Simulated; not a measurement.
According to PBE+D3(BJ) in a plane-wave PAW code, TlCl in the CsCl type structure (Pm-3m) relaxes to a = 3.917 Å. Its formation energy from the elements is -1017 meV/atom, with no fitted shifts.

It is gapped at this level: 2.23 eV (direct). The valence maximum lies at X and the conduction minimum at X (3 equivalent valleys). The screened hybrid HSE06 puts the gap at 3.02 eV. Gap from PBE+D3(BJ) with spin–orbit coupling: 1.84 eV. Electrons at the band edge weigh 0.19, 0.32, 0.32 mₑ (principal values). The hole mass is 0.32, 0.65, 0.65 mₑ (principal values).

Perturbation theory gives ε∞ = 4.98. Letting the ions move raises it to ε0 = 1900. Born charges are Tl +1.97, Cl -1.97 e. The phonon dispersion is unstable, down to 18i cm⁻¹. Bader charges are Tl +0.72, Cl -0.72 e.

Measured, for comparison: ε∞ 4.76 [room temperature; 300 K; as given in arXiv:1907.03971] against 4.98; ε0 32.6 [room temperature; 300 K; as given in arXiv:1907.03971] against 1900; ΔH_f (eV/atom) -1.06 [room temperature; 298 K; as given in Amanda Wang, Ryan Kingsbury, Matthew McDermott et al., Scientific Reports (2021), doi:10.1038/s41598-021-94550-5] against -1.02. The calculation is for a static lattice.

The cell was relaxed with PBE+D3(BJ) under the symmetry of its start; phonons on a q-mesh show weakly imaginary modes. The references are the lowest solids computed at this level, not always the standard phases (solids in place of the gases). Spin–orbit coupling is left out wherever it is not named.

Potentials: the later of the program's two PAW sets.
